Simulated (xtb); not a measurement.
xtb input (GFN2-xTB):

```bash
xtb mol.xyz --gfn 2 --sp --chrg -1 --uhf 1
```
mol.xyz:
```
2

Li    -0.00000000    -0.00000000    -1.22205568
F      0.00000000     0.00000000     0.40735189
```

Output:

```
-----------------------------------------------------------
     |                   =====================                   |
     |                           x T B                           |
     |                   =====================                   |
     |                         S. Grimme                         |
     |          Mulliken Center for Theoretical Chemistry        |
     |                    University of Bonn                     |
      -----------------------------------------------------------

   xtb is free software: you can redistribute it and/or modify it under
   the terms of the GNU Lesser General Public License as published by
   the Free Software Foundation, either version 3 of the License, or
   (at your option) any later version.

   xtb is distributed in the hope that it will be useful,
   but WITHOUT ANY WARRANTY; without even the implied warranty of
   MERCHANTABILITY or FITNESS FOR A PARTICULAR PURPOSE.  See the
   GNU Lesser General Public License for more details.

   Cite this work as:
   * C. Bannwarth, E. Caldeweyher, S. Ehlert, A. Hansen, P. Pracht,
     J. Seibert, S. Spicher, S. Grimme, WIREs Comput. Mol. Sci., 2020, 11,
     e01493. DOI: 10.1002/wcms.1493

   for GFN2-xTB:
   * C. Bannwarth, S. Ehlert and S. Grimme., J. Chem. Theory Comput., 2019,
     15, 1652-1671. DOI: 10.1021/acs.jctc.8b01176
   for GFN1-xTB:
   * S. Grimme, C. Bannwarth, P. Shushkov, J. Chem. Theory Comput., 2017,
     13, 1989-2009. DOI: 10.1021/acs.jctc.7b00118
   for GFN0-xTB:
   * P. Pracht, E. Caldeweyher, S. Ehlert, S. Grimme, ChemRxiv, 2019, preprint.
     DOI: 10.26434/chemrxiv.8326202.v1
   for GFN-FF:
   * S. Spicher and S. Grimme, Angew. Chem. Int. Ed., 2020, 59, 15665-15673.
     DOI: 10.1002/anie.202004239

   for ALPB and GBSA implicit solvation:
   * S. Ehlert, M. Stahn, S. Spicher, S. Grimme, J. Chem. Theory Comput.,
     2021, 17, 4250-4261. DOI: 10.1021/acs.jctc.1c00471

   for ddCOSMO and CPCM-X implicit solvation:
   * M. Stahn, S. Ehlert, S. Grimme, J. Phys. Chem. A,
     2023, XX, XXXX-XXXX. DOI: 10.1021/acs.jpca.3c04382

   for DFT-D4:
   * E. Caldeweyher, C. Bannwarth and S. Grimme, J. Chem. Phys., 2017,
     147, 034112. DOI: 10.1063/1.4993215
   * E. Caldeweyher, S. Ehlert, A. Hansen, H. Neugebauer, S. Spicher,
     C. Bannwarth and S. Grimme, J. Chem. Phys., 2019, 150, 154122.
     DOI: 10.1063/1.5090222
   * E. Caldeweyher, J.-M. Mewes, S. Ehlert and S. Grimme, Phys. Chem. Chem. Phys.
     2020, 22, 8499-8512. DOI: 10.1039/D0CP00502A

   for sTDA-xTB:
   * S. Grimme and C. Bannwarth, J. Chem. Phys., 2016, 145, 054103.
     DOI: 10.1063/1.4959605

   in the mass-spec context:
   * V. Asgeirsson, C. Bauer and S. Grimme, Chem. Sci., 2017, 8, 4879.
     DOI: 10.1039/c7sc00601b
   * J. Koopman and S. Grimme, ACS Omega 2019, 4, 12, 15120-15133.
     DOI: 10.1021/acsomega.9b02011

   for metadynamics refer to:
   * S. Grimme, J. Chem. Theory Comput., 2019, 155, 2847-2862
     DOI: 10.1021/acs.jctc.9b00143

   for SPH calculations refer to:
   * S. Spicher and S. Grimme, J. Chem. Theory Comput., 2021, 17, 1701-1714
     DOI: 10.1021/acs.jctc.0c01306

   for ONIOM refer to:
   * C. Plett, A. Katbashev, S. Ehlert, S. Grimme, M. Bursch,
     Phys. Chem. Chem. Phys., 2023, 25, 17860-17868. DOI: 10.1039/D3CP02178E

   for DIPRO refer to:
   * J. Kohn, N. Gildemeister, S. Grimme, D. Fazzi, A. Hansen,
     J. Chem. Phys., 2023, just accepted.

   for PTB refer to:
   * S. Grimme, M. Mueller, A. Hansen, J. Chem. Phys., 2023, 158, 124111.
     DOI: 10.1063/5.0137838

   with help from (in alphabetical order)
   P. Atkinson, C. Bannwarth, F. Bohle, G. Brandenburg, E. Caldeweyher
   M. Checinski, S. Dohm, S. Ehlert, S. Ehrlich, I. Gerasimov, C. Hölzer
   A. Katbashev, J. Kohn, J. Koopman, C. Lavigne, S. Lehtola, F. März, M. Müller,
   F. Musil, H. Neugebauer, J. Pisarek, C. Plett, P. Pracht, F. Pultar,
   J. Seibert, P. Shushkov, S. Spicher, M. Stahn, M. Steiner, T. Strunk,
   J. Stückrath, T. Rose, and J. Unsleber

   ID    Z sym.   atoms
    1    3 Li     1
    2    9 F      2

           -------------------------------------------------
          |                Calculation Setup                |
           -------------------------------------------------

           -------------------------------------------------
          |                 G F N 2 - x T B                 |
           -------------------------------------------------

        Reference                      10.1021/acs.jctc.8b01176
      * Hamiltonian:
        H0-scaling (s, p, d)           1.850000    2.230000    2.230000
        zeta-weighting                 0.500000
      * Dispersion:
        s8                             2.700000
        a1                             0.520000
        a2                             5.000000
        s9                             5.000000
      * Repulsion:
        kExp                           1.500000    1.000000
        rExp                           1.000000
      * Coulomb:
        alpha                          2.000000
        third order                    shell-resolved
        anisotropic                    true
        a3                             3.000000
        a5                             4.000000
        cn-shift                       1.200000
        cn-exp                         4.000000
        max-rad                        5.000000

          ...................................................
          :                      SETUP                      :
          :.................................................:
          :  # basis functions                   8          :
          :  # atomic orbitals                   8          :
          :  # shells                            4          :
          :  # electrons                         9          :
          :  max. iterations                   250          :
          :  Hamiltonian                  GFN2-xTB          :
          :  restarted?                      false          :
          :  GBSA solvation                  false          :
          :  PC potential                    false          :
          :  electronic temp.          300.0000000     K    :
          :  accuracy                    1.0000000          :
          :  -> integral cutoff          0.2500000E+02      :
          :  -> integral neglect         0.1000000E-07      :
          :  -> SCF convergence          0.1000000E-05 Eh   :
          :  -> wf. convergence          0.1000000E-03 e    :
          :  Broyden damping             0.4000000          :
          :  net charge                         -1          :
          :  unpaired electrons                  1          :
          ...................................................

 iter      E             dE          RMSdq      gap      omega  full diag
   1     -4.8599818 -0.485998E+01  0.238E+01    2.89       0.0  T
   2     -5.1461082 -0.286126E+00  0.162E+01    2.80       1.0  T
   3     -5.1461619 -0.537106E-04  0.860E+00    2.85       1.0  T
   4     -5.1461827 -0.207371E-04  0.318E-01    2.90       1.0  T
   5     -5.1461833 -0.609858E-06  0.581E-02    2.90       1.2  T
   6     -5.1461834 -0.869228E-07  0.651E-03    2.90      10.9  T
   7     -5.1461834 -0.860327E-08  0.229E-03    2.90      30.9  T
   8     -5.1461834 -0.220458E-08  0.202E-03    2.90      35.1  T
   9     -5.1461834 -0.112053E-10  0.514E-05    2.90    1376.4  T
  10     -5.1461834 -0.595080E-13  0.456E-06    2.90   15518.7  T

   *** convergence criteria satisfied after 10 iterations ***

         #    Occupation            Energy/Eh            Energy/eV
      -------------------------------------------------------------
         1        2.0000           -0.3990127             -10.8577
         2        2.0000           -0.1174620              -3.1963
         3        2.0000           -0.1174620              -3.1963
         4        2.0000           -0.1148796              -3.1260
         5        1.0000            0.0829250               2.2565 (HOMO)
         6                          0.1895717               5.1585 (LUMO)
         7                          0.1895717               5.1585
         8                          0.5195277              14.1371
      -------------------------------------------------------------
                  HL-Gap            0.1066467 Eh            2.9020 eV
             Fermi-level            0.0601355 Eh            1.6364 eV

 SCC (total)                   0 d,  0 h,  0 min,  0.002 sec
 SCC setup                      ...        0 min,  0.000 sec (  5.787%)
 Dispersion                     ...        0 min,  0.000 sec (  1.499%)
 classical contributions        ...        0 min,  0.000 sec (  1.151%)
 integral evaluation            ...        0 min,  0.000 sec ( 12.058%)
 iterations                     ...        0 min,  0.001 sec ( 59.887%)
 molecular gradient             ...        0 min,  0.000 sec ( 10.573%)
 printout                       ...        0 min,  0.000 sec (  8.368%)

         :::::::::::::::::::::::::::::::::::::::::::::::::::::
         ::                     SUMMARY                     ::
         :::::::::::::::::::::::::::::::::::::::::::::::::::::
         :: total energy              -5.137250167254 Eh    ::
         :: gradient norm              0.035359554314 Eh/a0 ::
         :: HOMO-LUMO gap              2.902005179999 eV    ::
         ::.................................................::
         :: SCC energy                -5.146183367010 Eh    ::
         :: -> isotropic ES            0.209305195999 Eh    ::
         :: -> anisotropic ES         -0.001982074827 Eh    ::
         :: -> anisotropic XC         -0.003530357583 Eh    ::
         :: -> dispersion             -0.000244743467 Eh    ::
         :: repulsion energy           0.008933199755 Eh    ::
         :: add. restraining           0.000000000000 Eh    ::
         :: total charge              -1.000000000000 e     ::
         :::::::::::::::::::::::::::::::::::::::::::::::::::::

           -------------------------------------------------
          |                Property Printout                |
           -------------------------------------------------

    * Orbital Energies and Occupations

         #    Occupation            Energy/Eh            Energy/eV
      -------------------------------------------------------------
         1        2.0000           -0.3990127             -10.8577
         2        2.0000           -0.1174620              -3.1963
         3        2.0000           -0.1174620              -3.1963
         4        2.0000           -0.1148796              -3.1260
         5        1.0000            0.0829250               2.2565 (HOMO)
         6                          0.1895717               5.1585 (LUMO)
         7                          0.1895717               5.1585
         8                          0.5195277              14.1371
      -------------------------------------------------------------
                  HL-Gap            0.1066467 Eh            2.9020 eV
             Fermi-level            0.0601355 Eh            1.6364 eV

     #   Z          covCN         q      C6AA      α(0)
     1   3 Li       0.604    -0.310   146.815    43.648
     2   9 F        0.604    -0.690    17.832     4.981

 Mol. C6AA /au·bohr⁶  :        221.396346
 Mol. C8AA /au·bohr⁸  :      13444.998742
 Mol. α(0) /au        :         48.628853

Wiberg/Mayer (AO) data.
largest (>0.10) Wiberg bond orders for each atom

 ---------------------------------------------------------------------------
     #   Z sym  total        # sym  WBO       # sym  WBO       # sym  WBO
 ---------------------------------------------------------------------------
     1   3 Li   0.583 --     2 F    0.583
     2   9 F    0.583 --     1 Li   0.583
 ---------------------------------------------------------------------------
Note: The following floating-point exceptions are signalling: IEEE_DENORMAL
normal termination of xtb

Topologies differ in total number of bonds
Writing topology from bond orders to xtbtopo.mol

molecular dipole:
                 x           y           z       tot (Debye)
 q only:        0.000       0.000       0.184
   full:        0.000      -0.000       1.245       3.164
molecular quadrupole (traceless):
                xx          xy          yy          xz          yz          zz
 q only:        1.031       0.000       1.031       0.000       0.000      -2.061
  q+dip:        3.531       0.000       3.531      -0.000       0.000      -7.063
   full:        4.917      -0.000       4.917      -0.000       0.000      -9.834

           -------------------------------------------------
          | TOTAL ENERGY               -5.137250167254 Eh   |
          | GRADIENT NORM               0.035359554314 Eh/α |
          | HOMO-LUMO GAP               2.902005179999 eV   |
           -------------------------------------------------

------------------------------------------------------------------------
------------------------------------------------------------------------
 total:
 SCF:
```
